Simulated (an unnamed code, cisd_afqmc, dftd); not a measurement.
System: SiH₃, charge 0, doublet. SiH3 (SMILES [SiH3], doublet).
B3LYP-D3(BJ)/def2-TZVP minimum from the unnamed code:
```
Si
H 1 1.4828
H 1 1.4828 2 111.02
H 1 1.4828 2 111.02 3 124.02
```
Charge 0, spin multiplicity 2.

Property: enthalpy of formation at 298 K (by atomisation, with harmonic B3LYP-D3(BJ) thermal terms and the atoms' measured values of the G2/97 table; no spin-orbit terms), in kcal/mol. Open shells are spin-unrestricted; no spin-orbit coupling. Cores are frozen in correlated methods. Rows without X2C or -DK are non-relativistic. The Monte Carlo rows (phaseless AFQMC, CISD trial, step 0.005/hartree) carry one-sigma bars that omit the constraint's bias. Outlying blocks are dropped, and bars are widened where a walk drifts. Over all cases where full CI ran beside it in this data, AFQMC minus full CI had a median of +0.1 mEh and passed +0.4 mEh in a tenth of the cases. CBS(X,Y): correlation extrapolated as X^-3, Hartree-Fock from the larger set (Q,5: extrapolated as (X+1)exp(-9√X)). A bracket is a step between two methods taken in the basis named. The functionals are non-relativistic, so their misses hold any scalar relativity. Double hybrids freeze cores in their MP2 part. '+ core + X2C': CCSD(T) terms for core correlation (cc-pwCVTZ, 1s frozen past Ne) and scalar relativity (cc-pVTZ-DK). Full CI freezes restricted core orbitals, also for open shells; the composite that ends in it estimates full CI at the basis-set limit. Where a partner has so few electrons that a lower coupled-cluster level is exact, that level stands in.

Measured: 47.9 kcal/mol, 200.4 kJ/mol (G2/97 table in ASE (Curtiss et al.)); atomic spin-orbit terms, which the calculations lack, would raise the computed values.

```tsv
level	program	enthalpy of formation at 298 K (kcal/mol)	error against that value
r2SCAN-D3(BJ)/def2-TZVPD	unnamed code + dftd3	43.7	-4.2
B2PLYP/def2-TZVPD	unnamed code	49.0	1.1
B2GP-PLYP-D4/def2-TZVPD	unnamed code + dftd4	49.4	1.5
MP2/aug-cc-pV(Q+d)Z	unnamed code	51.9	4.0
MP2/CBS(aug-cc-pV(T+d)Z,aug-cc-pV(Q+d)Z)	unnamed code	50.3	2.4
CCSD/CBS(aug-cc-pV(T+d)Z,aug-cc-pV(Q+d)Z)	unnamed code	45.6	-2.3
CCSD(T)/aug-cc-pV(Q+d)Z	unnamed code	46.4	-1.5
CCSDT(Q)/cc-pV(T+d)Z	unnamed code	50.3	2.4
AFQMC/CISD/cc-pV(D+d)Z	cisd_afqmc	60.3 ± 0.1	12.4
AFQMC/CISD/aug-cc-pV(T+d)Z	cisd_afqmc	49.2 ± 0.2	1.3
CCSD(T)/CBS(cc-pV(Q+d)Z,cc-pV(5+d)Z) + [CCSDT(Q) - CCSD(T)]/cc-pV(Q+d)Z + [FCI - CCSDT(Q)]/cc-pV(D+d)Z + core + X2C	unnamed code	46.2	-1.7
```
